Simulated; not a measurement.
**H2S (triplet): one geometry, many settings at distance H1–H2 along a hydrogen transfer = 1.001 Å**

Aim: run H2S (triplet) at one geometry under a spread of methods and options, and see what each costs and gives.

The runs use an electronic-structure code, Gaussian basis; the settings change from run to run.

7 further runs of the same task are left out: 6 that didn't finish, 1 set aside as unsound or not needed.

## (1) The system

The geometry derives from fragments relaxed apart (PBE0/def2-TZVP) and kept rigid, so it is no stationary point. A hydrogen atom is moved between rigid fragments.

3 atoms, charge 0, spin multiplicity 3.

Atoms are counted from 1 here; the program's logs count them from 0.

No contacts short enough for the rule that draws bonds.

## (2) CASSCF(4,3)/6-31G

File in.yaml:

```yaml
crystal:
  periodic: [false, false, false]
  atoms:
    - {symbol: H, position_ang: [0.000000, 0.000000, -1.241333]}
    - {symbol: H, position_ang: [0.000000, 0.000000, -0.240333]}
    - {symbol: S, position_ang: [0.000000, 0.000000, 1.481667]}
basis:
  gaussian: {orbitals: 6-31G}
magnetization: {spin_polarized: false, initial_magnetization: 2}
hamiltonian: {pseudopotentials: {relativity: none}}
correlation: {active_space: {window: {electrons: 4, orbitals: 3}}}
accuracy: high
output: {forces: true}
```

On the command line:

```console
dft run in.yaml --threads 1 --pin off --events-out ev --progress --plain --max-ram 2393MiB
```

Log:

```text
Functional definition: HF
  name "HF"
  cite "Fock, Z. Phys. 61, 126 (1930) doi:10.1007/BF01340294"
  parent pbe
  exchange = exact_x
  correlation = 0
330 factors; integrals over basis functions are off by at most 4.4e-9 eV
mean field evaluation 1: about -10844.3333 eV, gradient 6.1e0 eV
mean field evaluation 2: about -10844.3351 eV, gradient 6.1e0 eV
mean field evaluation 4: about -10844.7214 eV, gradient 9.3e-1 eV
mean field evaluation 8: about -10844.7677 eV, gradient 1.2e-3 eV
mean field evaluation 16: about -10844.7677 eV, gradient 4.1e-2 eV
mean field evaluation 32: about -10844.3040 eV, gradient 3.9e-1 eV
mean field -10844.76772551 eV, -398.5378630648 hartree, gradient 4.1e-8 eV, S^2 2.000000; 9 other end points of the search recorded, 0 dependent functions left out
reference -10844.76772551 eV, -398.5378630648 hartree; 10, 8 occupied and 7, 9 virtual orbitals, 330 factors
state -10844.76772551 eV, -398.5378630648 hartree
the calculation of the forces begins
Total energy: -10844.76772551 eV, -398.5378630648 hartree
Atom 0 at     0.000000     0.000000    -1.241333 Å, force     0.000000    -0.000000     3.822085 eV/Å
Atom 1 at     0.000000     0.000000    -0.240333 Å, force    -0.000000     0.000000    -5.460793 eV/Å
Atom 2 at     0.000000     0.000000     1.481667 Å, force    -0.000000    -0.000000     1.638707 eV/Å
Dipole moment:    -0.000000     0.000000    -0.084003 e Å
```

It took 0.51 s on 1 thread of Arm Neoverse V1, shared host.

From the report: 9 determinants; active occupations 2.00, 1.00, 1.00. With so small a space the active step adds no correlation: the energy is the mean field's.

## (3) CCSD(T) on UHF/STO-3G

File in.yaml:

```yaml
crystal:
  periodic: [false, false, false]
  atoms:
    - {symbol: H, position_ang: [0.000000, 0.000000, -1.241333]}
    - {symbol: H, position_ang: [0.000000, 0.000000, -0.240333]}
    - {symbol: S, position_ang: [0.000000, 0.000000, 1.481667]}
basis:
  gaussian: {orbitals: STO-3G, point_charges: [{charge: -0.50, position_ang: [2.611, -0.884, -0.437]}]}
magnetization: {spin_polarized: true, initial_magnetization: 2}
correlation: {method: ccsd_t, electrons: outside_noble_gas, diis_vectors: 12}
scf: {lower_state_search: full}
output: {forces: true}
```

The command is unchanged.

Log, cut to the lines that bear on the results:

```text
Functional definition: HF
  name "HF"
  cite "Fock, Z. Phys. 61, 126 (1930) doi:10.1007/BF01340294"
  parent pbe
[...]
115 factors; integrals over basis functions are off by at most 3.1e-5 eV
[...]
mean field -10726.41674656 eV, -394.1885448097 hartree, gradient 1.1e-6 eV, S^2 2.052164; 13 other end points of the search recorded, 0 dependent functions left out
determinant -10726.41674656 eV, -394.1885448097 hartree, with singles and doubles -10727.23391080 eV, -394.2185750416 hartree
determinant -10726.34084003 eV, -394.1857552963 hartree, with singles and doubles -10727.15947638 eV, -394.2158396271 hartree
determinant -10725.99909896 eV, -394.1731965433 hartree, with singles and doubles -10726.82677986 eV, -394.2036132556 hartree
determinant -10726.41674656 eV, -394.1885448097 hartree, with singles and doubles -10727.23395672 eV, -394.2185767291 hartree
[...]
5 core orbitals not correlated: weight in the atoms' cores, before any rotation towards them, 1.000 or more for the frozen orbitals, at most 0.000 for the correlated occupied ones
reference -10726.41674656 eV, -394.1885448097 hartree; 5, 3 occupied and 1, 3 virtual orbitals, 115 factors
second order -0.42313587 eV of doubles, -0.00000000 eV of singles
cycle   1  -0.81721164 eV  change   -1.5e-6 eV  update   3.5e-6
[...]
cycle   6  -0.81721570 eV  change    8.8e-8 eV  update   2.3e-8
perturbative correction -0.00035595 eV, -0.0000130810 hartree
[...]
Total energy: -10727.23431822 eV, -394.2185900138 hartree
Atom 0 at     0.000000     0.000000    -1.241333 Å, force    -0.036401     0.012324     3.942573 eV/Å
Atom 1 at     0.000000     0.000000    -0.240333 Å, force     0.003749    -0.001269    -4.814893 eV/Å
Atom 2 at     0.000000     0.000000     1.481667 Å, force     0.054646    -0.018501     0.820668 eV/Å
Dipole moment:     0.021334    -0.007223     0.031571 e Å
```

It took 0.39 s on 1 thread of Arm Neoverse V1, shared host.

From the report: ⟨S²⟩ of the determinant 2.052 (pure triplet: 2.00); correlation -0.8176 eV; T1 0.015; largest double amplitude 0.12.

## (4) MP2 on ROHF/STO-3G

File in.yaml:

```yaml
crystal:
  periodic: [false, false, false]
  atoms:
    - {symbol: H, position_ang: [0.000000, 0.000000, -1.241333]}
    - {symbol: H, position_ang: [0.000000, 0.000000, -0.240333]}
    - {symbol: S, position_ang: [0.000000, 0.000000, 1.481667]}
basis:
  gaussian: {orbitals: STO-3G}
magnetization: {spin_polarized: false, initial_magnetization: 2}
correlation: {method: mp2, electrons: valence}
```

Launched as before.

Log, cut to the lines that bear on the results:

```text
Functional definition: HF
  name "HF"
  cite "Fock, Z. Phys. 61, 126 (1930) doi:10.1007/BF01340294"
  parent pbe
[...]
115 factors; integrals over basis functions are off by at most 3.1e-5 eV
[...]
mean field -10726.16646178 eV, -394.1793470136 hartree, gradient 2.4e-6 eV, S^2 2.000000; 9 other end points of the search recorded, 0 dependent functions left out
[...]
5 core orbitals not correlated: weight in the atoms' cores, before any rotation towards them, 1.000 or more for the frozen orbitals, at most 0.000 for the correlated occupied ones
reference -10726.16646178 eV, -394.1793470136 hartree; 5, 3 occupied and 1, 3 virtual orbitals, 115 factors
second order -0.55051816 eV of doubles, -0.05184585 eV of singles
Total energy: -10726.76882579 eV, -394.2014834828 hartree
```

Run time: 0.12 s. Hardware: 1 thread of Arm Neoverse V1, shared host.

## (5) CCSDT on UHF/6-31G*

File in.yaml:

```yaml
crystal:
  periodic: [false, false, false]
  atoms:
    - {symbol: H, position_ang: [0.000000, 0.000000, -1.241333]}
    - {symbol: H, position_ang: [0.000000, 0.000000, -0.240333]}
    - {symbol: S, position_ang: [0.000000, 0.000000, 1.481667]}
basis:
  gaussian: {orbitals: "6-31G*"}
magnetization: {spin_polarized: true, initial_magnetization: 2}
correlation: {method: ccsdt, electrons: outside_noble_gas}
scf: {lower_state_search: off}
```

The command is unchanged.

Log, cut to the lines that bear on the results:

```text
Functional definition: HF
  name "HF"
  cite "Fock, Z. Phys. 61, 126 (1930) doi:10.1007/BF01340294"
  parent pbe
[...]
360 factors; integrals over basis functions are off by at most 1.0e-7 eV
[...]
mean field -10845.20643406 eV, -398.5539853066 hartree, gradient 5.4e-6 eV, S^2 2.062828; 0 other end points of the search recorded, 0 dependent functions left out
5 core orbitals not correlated: weight in the atoms' cores, before any rotation towards them, 1.000 or more for the frozen orbitals, at most 0.000 for the correlated occupied ones
reference -10845.20643406 eV, -398.5539853066 hartree; 5, 3 occupied and 13, 15 virtual orbitals, 360 factors
second order -2.72073074 eV of doubles, -0.00000000 eV of singles
cycle   1  -3.21372309 eV  change   -4.9e-1 eV  update   5.8e-2
[...]
cycle  15  -3.54525739 eV  change   -9.6e-8 eV  update   2.5e-7
Total energy: -10848.75169144 eV, -398.6842711125 hartree
Checks for a lower state left out: stability, starts, cluster_reference, orbital_swaps, neighbouring_geometries, increment
```

Wall time 0.99 s (1 thread of Arm Neoverse V1, shared host).

From the report: ⟨S²⟩ of the determinant 2.063 (pure triplet: 2.00); correlation -3.5453 eV; T1 0.018; largest double amplitude 0.11.

## (6) CCSD on UHF/cc-pVTZ

in.yaml: that of step 5 with these lines changed.

```diff
@@ -7,5 +7,5 @@
 basis:
-  gaussian: {orbitals: "6-31G*"}
+  gaussian: {orbitals: cc-pVTZ}
 magnetization: {spin_polarized: true, initial_magnetization: 2}
-correlation: {method: ccsdt, electrons: outside_noble_gas}
+correlation: {method: ccsd, electrons: valence}
 scf: {lower_state_search: off}
```

Same command.

Log, cut to the lines that bear on the results:

```text
Functional definition: HF
  name "HF"
  cite "Fock, Z. Phys. 61, 126 (1930) doi:10.1007/BF01340294"
  parent pbe
[...]
345 factors; integrals over basis functions are off by at most 1.2e-3 eV
[...]
mean field -10846.31643563 eV, -398.5947771121 hartree, gradient 2.4e-6 eV, S^2 2.065090; 0 other end points of the search recorded, 0 dependent functions left out
5 core orbitals not correlated: weight in the atoms' cores, before any rotation towards them, 1.000 or more for the frozen orbitals, at most 0.000 for the correlated occupied ones
reference -10846.31643563 eV, -398.5947771121 hartree; 5, 3 occupied and 52, 54 virtual orbitals, 345 factors
second order -4.31113413 eV of doubles, -0.00000000 eV of singles
cycle   1  -4.90055194 eV  change   -5.9e-1 eV  update   6.0e-2
[...]
cycle  10  -5.18288812 eV  change   -7.9e-6 eV  update   9.0e-6
Total energy: -10851.49932375 eV, -398.7852447375 hartree
Checks for a lower state left out: stability, starts, cluster_reference, orbital_swaps, neighbouring_geometries, increment
```

Wall time 0.78 s (1 thread of Arm Neoverse V1, shared host).

From the report: ⟨S²⟩ of the determinant 2.065 (pure triplet: 2.00); correlation -5.1829 eV; T1 0.020; largest double amplitude 0.07.

## (7) CCSD(T) on ROHF/6-31G*

File in.yaml:

```yaml
crystal:
  periodic: [false, false, false]
  atoms:
    - {symbol: H, position_ang: [0.000000, 0.000000, -1.241333]}
    - {symbol: H, position_ang: [0.000000, 0.000000, -0.240333]}
    - {symbol: S, position_ang: [0.000000, 0.000000, 1.481667]}
basis:
  gaussian: {orbitals: "6-31G*"}
magnetization: {spin_polarized: false, initial_magnetization: 2}
correlation: {method: ccsd_t, electrons: outside_noble_gas}
```

The command is unchanged.

Log, cut to the lines that bear on the results:

```text
Functional definition: HF
  name "HF"
  cite "Fock, Z. Phys. 61, 126 (1930) doi:10.1007/BF01340294"
  parent pbe
[...]
230 factors; integrals over basis functions are off by at most 6.5e-4 eV
[...]
mean field -10844.88020049 eV, -398.5419964442 hartree, gradient 8.9e-7 eV, S^2 2.000000; 9 other end points of the search recorded, 0 dependent functions left out
[...]
determinant -10844.88020049 eV, -398.5419964442 hartree, with singles and doubles -10848.67461352 eV, -398.6814385512 hartree
determinant -10844.37395340 eV, -398.5233922068 hartree, with singles and doubles -10847.92152016 eV, -398.6537628805 hartree
5 core orbitals not correlated: weight in the atoms' cores, before any rotation towards them, 1.000 or more for the frozen orbitals, at most 0.000 for the correlated occupied ones
reference -10844.88020049 eV, -398.5419964442 hartree; 5, 3 occupied and 13, 15 virtual orbitals, 230 factors
second order -2.89854463 eV of doubles, -0.12985651 eV of singles
cycle   1  -3.79444634 eV  change   -3.3e-5 eV  update   3.5e-4
[...]
cycle   7  -3.79450136 eV  change    9.3e-7 eV  update   1.1e-6
perturbative correction -0.06309888 eV, -0.0023188409 hartree
Total energy: -10848.73780073 eV, -398.6837606382 hartree
```

Run time: 0.6 s. Hardware: 1 thread of Arm Neoverse V1, shared host.

From the report: correlation -3.8576 eV; T1 0.031; largest double amplitude 0.10.

## (8) CCSD on UHF/STO-3G

File in.yaml:

```yaml
crystal:
  periodic: [false, false, false]
  atoms:
    - {symbol: H, position_ang: [0.000000, 0.000000, -1.241333]}
    - {symbol: H, position_ang: [0.000000, 0.000000, -0.240333]}
    - {symbol: S, position_ang: [0.000000, 0.000000, 1.481667]}
basis:
  gaussian: {orbitals: STO-3G, fitting: {mean_field: def2-universal-jkfit}}
magnetization: {spin_polarized: true, initial_magnetization: 2}
correlation: {method: ccsd, electrons: all, diis_vectors: 2}
output: {forces: true}
```

The command is unchanged.

Log, cut to the lines that bear on the results:

```text
Functional definition: HF
  name "HF"
  cite "Fock, Z. Phys. 61, 126 (1930) doi:10.1007/BF01340294"
  parent pbe
[...]
164 factors; integrals over basis functions are off by at most 8.7e-3 eV
[...]
mean field -10726.38444335 eV, -394.1873576885 hartree, gradient 1.6e-6 eV, S^2 2.050355; 8 other end points of the search recorded, 0 dependent functions left out
determinant -10726.38444335 eV, -394.1873576885 hartree, with singles and doubles -10727.20854347 eV, -394.2176428094 hartree
determinant -10726.07496682 eV, -394.1759846358 hartree, with singles and doubles -10726.86528841 eV, -394.2050284186 hartree
determinant -10726.38444335 eV, -394.1873576885 hartree, with singles and doubles -10727.20857262 eV, -394.2176438806 hartree
determinant -10726.07496682 eV, -394.1759846358 hartree, with singles and doubles -10726.86522967 eV, -394.2050262599 hartree
reference -10726.38444335 eV, -394.1873576885 hartree; 10, 8 occupied and 1, 3 virtual orbitals, 164 factors
second order -0.43286061 eV of doubles, -0.00000000 eV of singles
cycle   1  -0.82413113 eV  change   -1.9e-6 eV  update   3.3e-6
[...]
cycle   4  -0.82413599 eV  change    3.0e-8 eV  update   1.6e-7
[...]
Total energy: -10727.20857934 eV, -394.2176441274 hartree
Atom 0 at     0.000000     0.000000    -1.241333 Å, force     0.000000    -0.000000     3.956426 eV/Å
Atom 1 at     0.000000     0.000000    -0.240333 Å, force    -0.000000     0.000000    -4.881804 eV/Å
Atom 2 at     0.000000     0.000000     1.481667 Å, force     0.000000    -0.000000     0.925379 eV/Å
Dipole moment:     0.000000    -0.000000     0.060670 e Å
```

Wall time 0.36 s (1 thread of Arm Neoverse V1, shared host).

From the report: ⟨S²⟩ of the determinant 2.050 (pure triplet: 2.00); correlation -0.8241 eV; T1 0.010; largest double amplitude 0.11.

## (9) All runs side by side

```csv
level,correlated,functions,energy (eV),time
"CASSCF(4,3)/6-31G",,17,-10844.7677,0.51 s
CCSD(T) on UHF/STO-3G (beside a point charge),outside noble gas,11,-10727.2343,0.39 s
MP2 on ROHF/STO-3G,valence,11,-10726.7688,0.12 s
CCSDT on UHF/6-31G*,outside noble gas,23,-10848.7517,0.99 s
CCSD on UHF/cc-pVTZ,valence,62,-10851.4993,0.78 s
CCSD(T) on ROHF/6-31G*,outside noble gas,23,-10848.7378,0.6 s
CCSD on UHF/STO-3G,all,11,-10727.2086,0.36 s
```

## (10) Results

| quantity | value |
| --- | --- |
| runs | 7 |
| quickest | MP2 on ROHF/STO-3G, 0.12 s |
| slowest | CCSDT on UHF/6-31G*, 0.99 s |

What this shows: Total energies in different bases, with other cores or another treatment of relativity can't be set against each other. CCSDT on UHF/6-31G* took 8 times as long as MP2 on ROHF/STO-3G; the jobs differ in more than the method.
